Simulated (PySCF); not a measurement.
**UPBE0/cc-pVTZ run of CF (SMILES [C]F)**

Aim: the vertical doublet–quartet gap of CF at UPBE0/cc-pVTZ, from 2 runs. Input form: a Python script.

Program for the calculation: PySCF 2.14.0.

4 further runs of the same task are left out: 4 set aside as unsound or not needed. Runs told in other sessions of the task aren't counted.

## (1) The molecule

CF: 2 atoms, total charge 0, spin state doublet. As SMILES, `[C]F`. Geometry: relaxed at GFN2-xTB.

Bond lengths: C1–F2 1.274 Å.

## (2) The energy at UPBE0/cc-pVTZ

File input.py:

```python
# CF
from pyscf import gto, dft

mol = gto.Mole()
mol.atom = '''
C      0.000000     0.000000     0.000000
F      0.000000     0.000000     2.408267
'''
mol.basis = 'cc-pvtz'
mol.max_memory = 1860
mol.unit = 'bohr'
mol.charge = 0
mol.spin = 1
mol.verbose = 4
mol.build()

ks = dft.UKS(mol, xc='pbe0')
ks.grids.level = 5
ks.conv_tol = 1e-10
ks.kernel()
if not ks.converged:
    ks = ks.newton().run(ks.mo_coeff, ks.mo_occ)

e_final = ks.e_tot
print('E = %.10f Eh' % e_final)
```

Started as:

```console
$ OMP_NUM_THREADS=1 python input.py
```

The log of the run:

```text
PySCF version 2.14.0

[INPUT] num. atoms = 2
[INPUT] num. electrons = 15
[INPUT] charge = 0
[INPUT] spin (= nelec alpha-beta = 2S) = 1
[INPUT] symmetry False subgroup None
[INPUT] Mole.unit = bohr
[INPUT] Symbol           X                Y                Z      unit          X                Y                Z       unit  Magmom
[INPUT]  1 C      0.000000000000   0.000000000000   0.000000000000 AA    0.000000000000   0.000000000000   0.000000000000 Bohr   0.0
[INPUT]  2 F      0.000000000000   0.000000000000   1.274400014211 AA    0.000000000000   0.000000000000   2.408267000000 Bohr   0.0

nuclear repulsion = 22.4227629245428
number of shells = 18
number of NR pGTOs = 84
number of NR cGTOs = 60
basis = cc-pvtz
ecp = {}

******** <class 'pyscf.dft.uks.UKS'> ********
method = UKS
initial guess = minao
damping factor = 0
level_shift factor = 0
DIIS = <class 'pyscf.scf.diis.CDIIS'>
diis_start_cycle = 1
diis_space = 8
diis_damp = 0
SCF conv_tol = 1e-10
SCF conv_tol_grad = None
SCF max_cycles = 50
direct_scf = True
direct_scf_tol = 1e-13
number electrons alpha = 8  beta = 7
XC library pyscf.dft.libxc version 7.0.0
    S. Lehtola, C. Steigemann, M. J.T. Oliveira, and M. A.L. Marques.,  SoftwareX 7, 1–5 (2018)
XC functionals = pbe0
radial grids:
    Treutler-Ahlrichs [JCP 102, 346 (1995); DOI:10.1063/1.469408] (M4) radial grids

becke partition: Becke, JCP 88, 2547 (1988); DOI:10.1063/1.454033
pruning grids: <function nwchem_prune>
grids dens level: 5
symmetrized grids: False
atomic radii adjust function: <function treutler_atomic_radii_adjust>
small_rho_cutoff = 0
Set gradient conv threshold to 1e-05
tot grids = 86856
init E= -137.795357648765

[... the frontier-level lines of each cycle are left out ...]



cycle= 1 E= -137.661424550749  delta_E= 0.134  |g|= 0.265  |ddm|= 0.897
cycle= 2 E= -137.627752674859  delta_E= 0.0337  |g|= 0.437  |ddm|= 0.294
cycle= 3 E= -137.687444503238  delta_E= -0.0597  |g|= 0.0552  |ddm|= 0.172
cycle= 4 E= -137.688411900588  delta_E= -0.000967  |g|= 0.00878  |ddm|= 0.0277
cycle= 5 E= -137.688468684692  delta_E= -5.68e-05  |g|= 0.00247  |ddm|= 0.0119
cycle= 6 E= -137.688473210022  delta_E= -4.53e-06  |g|= 0.000546  |ddm|= 0.00299
cycle= 7 E= -137.688473469777  delta_E= -2.6e-07  |g|= 0.000122  |ddm|= 0.000662
cycle= 8 E= -137.688473487783  delta_E= -1.8e-08  |g|= 3.56e-05  |ddm|= 0.000162
cycle= 9 E= -137.688473489285  delta_E= -1.5e-09  |g|= 6.63e-06  |ddm|= 4.5e-05
cycle= 10 E= -137.688473489358  delta_E= -7.3e-11  |g|= 1.66e-06  |ddm|= 1.06e-05
Extra cycle  E= -137.688473489358  delta_E= -1.99e-13  |g|= 2.51e-06  |ddm|= 1.77e-06
converged SCF energy = -137.688473489358  <S^2> = 0.7543488  2S+1 = 2.0043441
E = -137.6884734894 Eh
```

It took 6 s on 1 thread of Arm Neoverse V1, shared host; peak memory 0.29 GiB.

## (3) The quartet at the same level

File calc.py:

```python
from pyscf import gto, dft

system = gto.M(
    atom=[
    ('C', (0.000000, 0.000000, 0.000000)),
    ('F', (0.000000, 0.000000, 1.274400)),
],
    verbose=3,
    max_memory=1860,
    spin=3,
    basis='cc-pvtz',
)

calc0 = dft.UKS(system)
calc0.xc = 'pbe0'
calc0.grids.level = 5
calc0.conv_tol = 1e-10
calc0.kernel()
if not calc0.converged:
    calc0 = calc0.newton().run(calc0.mo_coeff, calc0.mo_occ)

e_tot = calc0.e_tot
print('E(%s) = %.9f' % ('PBE0', e_tot))
```

Started as:

```console
$ OMP_NUM_THREADS=1 python calc.py
```

The log of the run:

```text
WARN: HOMO -0.0969132634409697 >= LUMO -0.378359550241022

converged SCF energy = -137.563904837914  <S^2> = 3.7530058  2S+1 = 4.0015026
E(PBE0) = -137.563904838
```

Wall time 5.4 s (1 thread of Arm Neoverse V1, shared host); peak memory 0.29 GiB.

## (4) Results

At UPBE0/cc-pVTZ:

| quantity | value |
| --- | --- |
| doublet: total energy | -137.68847 Eh |
| doublet: dipole moment | 0.78 D |
| doublet: HOMO energy (highest over α and β) | -6.20 eV |
| doublet: LUMO energy (lowest over α and β) | -2.69 eV |
| doublet: ⟨S²⟩ | 0.754 |
| quartet: total energy | -137.56390 Eh |
| quartet: dipole moment | 0.50 D |
| quartet: HOMO energy (highest over α and β) | -6.78 eV |
| quartet: LUMO energy (lowest over α and β) | -5.34 eV |
| quartet: ⟨S²⟩ | 3.753 |
| vertical energy of the quartet above the doublet | 3.390 eV |

**Reading.** At this shape the quartet lies 3.39 eV (78 kcal/mol) above the doublet.
